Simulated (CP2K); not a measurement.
# C3H6 (propene) at HF/3-21G

Aim: the vertical ionisation energy of C3H6 (propene) at HF/3-21G, from 2 runs. 

Program for the calculation: CP2K 2026.2.

2 further runs of the same task are left out: 2 set aside as unsound or not needed.

**Measured values to compare with.**

From NIST CCCBDB, for the gas: dipole moment 0.36 D.

How close the calculation comes is told below.

### 1 Starting point

C3H6: 9 atoms, total charge 0, spin state singlet. SMILES: `C=CC`. The shape is that of a PBE0-D4/def2-TZVP optimisation.

Bond lengths: C1–C2 1.325 Å, C2–C3 1.490 Å, C1–H4 1.086 Å, C1–H5 1.084 Å, C2–H6 1.088 Å, C3–H7 1.095 Å, C3–H8 1.095 Å, C3–H9 1.092 Å. Some angles: C1–C2–C3 125.1°, C1–C2–H6 118.7°, C3–C2–H6 116.2°, C2–C1–H4 121.4°, C2–C1–H5 121.6°, C2–C3–H7 111.0°, C2–C3–H8 111.0°, C2–C3–H9 111.5°, H4–C1–H5 117.0°, H7–C3–H8 106.6°.

### 2 The energy at HF/3-21G

Input file qs.inp:

```
&GLOBAL
  PROJECT qs
  RUN_TYPE ENERGY
  PRINT_LEVEL MEDIUM
&END GLOBAL
&FORCE_EVAL
  METHOD QUICKSTEP
  &DFT
    BASIS_SET_FILE_NAME ./3_21g.basis
    POTENTIAL_FILE_NAME POTENTIAL
    # Quickstep
    &QS
      METHOD GAPW
      EPS_DEFAULT 1.0E-10
    &END QS
    &MGRID
      CUTOFF 280
      REL_CUTOFF 50
      NGRIDS 4
    &END MGRID
    # no periodic images
    &POISSON
      PERIODIC NONE
      POISSON_SOLVER MULTIPOLE
    &END POISSON
    &SCF
      SCF_GUESS ATOMIC
      EPS_SCF 1.0E-07
      MAX_SCF 80
      ADDED_MOS 5
      &DIAGONALIZATION
        ALGORITHM STANDARD
      &END DIAGONALIZATION
      &MIXING
        METHOD DIRECT_P_MIXING
        ALPHA 0.4
      &END MIXING
    &END SCF
    # functional
    &XC
      &XC_FUNCTIONAL NONE
      &END XC_FUNCTIONAL
      &HF
        FRACTION 1
        &SCREENING
          EPS_SCHWARZ 1.0E-10
        &END SCREENING
        &MEMORY
          MAX_MEMORY 1050
        &END MEMORY
      &END HF
    &END XC
    # extra output
    &PRINT
      &MOMENTS
        PERIODIC F
        REFERENCE COM
        MAX_MOMENT 1
      &END MOMENTS
      &MO ON
        ENERGIES T
        OCCUPATION_NUMBERS T
        NDIGITS 6
        &EACH
          QS_SCF 0
        &END EACH
        ADD_LAST NUMERIC
      &END MO
      &LOWDIN ON
      &END LOWDIN
      &HIRSHFELD OFF
      &END HIRSHFELD
      &MO_MOLDEN ON
        NDIGITS 8
      &END MO_MOLDEN
    &END PRINT
  &END DFT
  # structure
  &SUBSYS
    # vacuum box
    &CELL
      ABC 10.4 9.6 9.8
      PERIODIC NONE
    &END CELL
    &COORD
      C      4.257800     5.491850     4.345250
      C      5.544800     5.204050     4.478050
      C      6.132100     4.394150     5.581850
      H      3.522400     5.140450     5.062850
      H      3.891700     6.087550     3.517250
      H      6.244200     5.579250     3.733150
      H      6.648800     3.512450     5.189750
      H      6.877600     4.971150     6.138250
      H      5.365300     4.058650     6.282750
    &END COORD
    &KIND C
      BASIS_SET 3-21G
      POTENTIAL ALL
      LEBEDEV_GRID 194
      RADIAL_GRID 100
    &END KIND
    &KIND H
      BASIS_SET 3-21G
      POTENTIAL ALL
      LEBEDEV_GRID 194
      RADIAL_GRID 100
    &END KIND
  &END SUBSYS
&END FORCE_EVAL
```

The run is started by

```
$ OMP_NUM_THREADS=1 cp2k.psmp qs.inp > qs.out
```

Output:

```text
CP2K| version string:                                       CP2K version 2026.2
[...]
 GLOBAL| Method name                                                        CP2K
[...]
 GLOBAL| Run type                                                         ENERGY
[...]
 DFT| Spin restricted Kohn-Sham (RKS) calculation                            RKS
 DFT| Multiplicity                                                             1
[...]
 DFT| Charge                                                                   0
[...]
 QS| Method:                                                                GAPW
[...]
 QS| Density cutoff [a.u.]:                                                140.0
[...]
 QS| Relative density cutoff [a.u.]:                                        25.0
[...]
                             - Atoms:                                          9
[...]
                             - Spherical basis functions:                     39
[...]
 Number of electrons:                                                         24
[...]
     1 P_Mix/Diag. 0.40E+00    0.4     0.55679191      -117.4361435554 -1.17E+02
[...]
    16 DIIS/Diag.  0.49E-07    0.2     0.00000002      -116.4245036737 -1.14E-13
  *** SCF run converged in    16 steps ***
[...]
  Overlap energy of the core charge distribution:               0.00001096533014
  Self energy of the core charge distribution:                -95.80108361036999
  Core Hamiltonian energy:                                    -18.54822494649484
  Hartree energy:                                              39.89148551913586
  Exchange-correlation energy:                                  0.00000000000000
  Hartree-Fock Exchange energy:                               -17.57105391474573
[...]
                     Mulliken Population Analysis
 #  Atom  Element  Kind  Atomic population                           Net charge
       1     C        1          6.417997                             -0.417997
       2     C        1          6.223334                             -0.223334
       3     C        1          6.624198                             -0.624198
       4     H        2          0.798575                              0.201425
       5     H        2          0.791886                              0.208114
       6     H        2          0.781818                              0.218182
       7     H        2          0.786155                              0.213845
       8     H        2          0.786644                              0.213356
       9     H        2          0.789392                              0.210608
 # Total charge                             24.000000                 -0.000000
[...]
  Dipole moment [Debye]
    X=  0.2877941E+00 Y= -0.1166687E+00 Z=  0.1079877E+00  Total=      0.3287832
 ENERGY| Total FORCE_EVAL ( QS ) energy [hartree]           -116.424503673740247
[...]
```

It took 4.5 s on 1 thread of Arm Neoverse V1, shared host; peak memory 0.5 GiB.

### 3 The doublet cation

Input file molecule.inp:

```
&GLOBAL
    PROJECT molecule
    RUN_TYPE ENERGY
    PRINT_LEVEL MEDIUM
&END

&FORCE_EVAL
    METHOD QUICKSTEP
    &DFT
        BASIS_SET_FILE_NAME ./3_21g.basis
        POTENTIAL_FILE_NAME POTENTIAL
        CHARGE 1
        MULTIPLICITY 2
        UNRESTRICTED_KOHN_SHAM T
        # Quickstep
        &QS
            METHOD GAPW
            EPS_DEFAULT 1.0E-10
        &END
        # real-space grids
        &MGRID
            CUTOFF 280
            REL_CUTOFF 50
            NGRIDS 4
        &END
        &POISSON
            PERIODIC NONE
            POISSON_SOLVER MULTIPOLE
        &END
        &SCF
            SCF_GUESS ATOMIC
            EPS_SCF 1.0E-06
            MAX_SCF 30
            &OT
                MINIMIZER DIIS
                PRECONDITIONER FULL_ALL
            &END
            &OUTER_SCF
                EPS_SCF 1.0E-06
                MAX_SCF 8
            &END
        &END
        &XC
            &XC_FUNCTIONAL NONE
            &END
            # exact exchange
            &HF
                FRACTION 1
                &SCREENING
                    EPS_SCHWARZ 1.0E-10
                &END
                &MEMORY
                    MAX_MEMORY 1050
                &END
            &END
        &END
        # extra output
        &PRINT
            &MOMENTS
                PERIODIC F
                REFERENCE COM
                MAX_MOMENT 1
            &END
            &MO_CUBES
                NLUMO 5
                NHOMO -1
                WRITE_CUBE F
            &END
            &LOWDIN ON
            &END
            &HIRSHFELD OFF
            &END
        &END
    &END
    &SUBSYS
        &CELL
            ABC 10.4 9.6 9.8
            PERIODIC NONE
        &END
        &COORD
            C     -1.129400     0.554100    -0.580200
            C      0.157600     0.266300    -0.447400
            C      0.744900    -0.543600     0.656400
            H     -1.864800     0.202700     0.137400
            H     -1.495500     1.149800    -1.408200
            H      0.857000     0.641500    -1.192300
            H      1.261600    -1.425300     0.264300
            H      1.490400     0.033400     1.212800
            H     -0.021900    -0.879100     1.357300
        &END
        &TOPOLOGY
            &CENTER_COORDINATES
            &END
        &END
        &KIND C
            BASIS_SET 3-21G
            POTENTIAL ALL
            LEBEDEV_GRID 194
            RADIAL_GRID 100
        &END
        &KIND H
            BASIS_SET 3-21G
            POTENTIAL ALL
            LEBEDEV_GRID 194
            RADIAL_GRID 100
        &END
    &END
&END
```

The run is started by

```
$ OMP_NUM_THREADS=1 cp2k.psmp molecule.inp > molecule.out
```

Output, shortened:

```text
CP2K| version string:                                       CP2K version 2026.2
[...]
 GLOBAL| Method name                                                        CP2K
[...]
 GLOBAL| Run type                                                         ENERGY
[...]
 DFT| Spin unrestricted (spin-polarized) Kohn-Sham calculation               UKS
 DFT| Multiplicity                                                             2
[...]
 DFT| Charge                                                                   1
[...]
 QS| Method:                                                                GAPW
[...]
 QS| Density cutoff [a.u.]:                                                140.0
[...]
 QS| Relative density cutoff [a.u.]:                                        25.0
[...]
                             - Atoms:                                          9
[...]
                             - Spherical basis functions:                     39
[...]
 Number of electrons:                                                         12
[...]
     1 OT DIIS     0.15E+00    0.4     0.16816854      -109.1266505042 -1.09E+02
[...]
    30 OT DIIS     0.15E+00    0.4     0.00000063      -116.1103867076 -8.98E-10
  *** SCF run converged in    30 steps ***
[...]
  Overlap energy of the core charge distribution:               0.00001096533014
  Self energy of the core charge distribution:                -95.80108361036999
  Core Hamiltonian energy:                                    -18.80051032996153
  Hartree energy:                                              40.19738325216367
  Exchange-correlation energy:                                  0.00000000000000
  Hartree-Fock Exchange energy:                               -17.31539432472532
[...]
                     Mulliken Population Analysis
 #  Atom  Element  Kind  Atomic population (alpha,beta) Net charge  Spin moment
       1     C        1         3.479799     2.775860    -0.255658     0.703939
       2     C        1         3.263553     2.818039    -0.081592     0.445513
       3     C        1         3.309873     3.385823    -0.695696    -0.075949
       4     H        2         0.296793     0.351140     0.352066    -0.054347
[...]
  Dipole moment [Debye]
    X= -0.8232893E+00 Y=  0.8034448E+00 Z= -0.1039932E+01  Total=      1.5507378
[...]
 HOMO - LUMO gap [eV] :   12.996534
 ENERGY| Total FORCE_EVAL ( QS ) energy [hartree]           -116.110386707643030
[...]
```

Run time: 25 s. Hardware: 1 thread of Arm Neoverse V1, shared host; peak memory 0.53 GiB.

### 4 Results

Level: HF/3-21G.

| quantity | value |
| --- | --- |
| singlet C3H6: total energy | -116.42450 Eh |
| singlet C3H6: dipole moment | 0.33 D |
| singlet C3H6: HOMO energy | -9.75 eV |
| singlet C3H6: LUMO energy | 5.22 eV |
| singlet C3H6: HOMO–LUMO gap | 14.97 eV |
| doublet cation: total energy | -116.11039 Eh |
| doublet cation: HOMO energy (highest over α and β) | -18.94 eV |
| doublet cation: LUMO energy (lowest over α and β) | -7.39 eV |
| doublet cation: ⟨S²⟩ | 0.754 |
| vertical ionisation energy (to the doublet cation) | 8.548 eV |

Removing an electron at fixed nuclei costs 8.55 eV (197 kcal/mol). −ε(HOMO) before ionisation, 9.75 eV, is 1.20 eV above this ionisation energy. At HF/3-21G: The measured dipole moment is 0.36 D (NIST CCCBDB); the computed value is 0.03 D (9 %) too low.
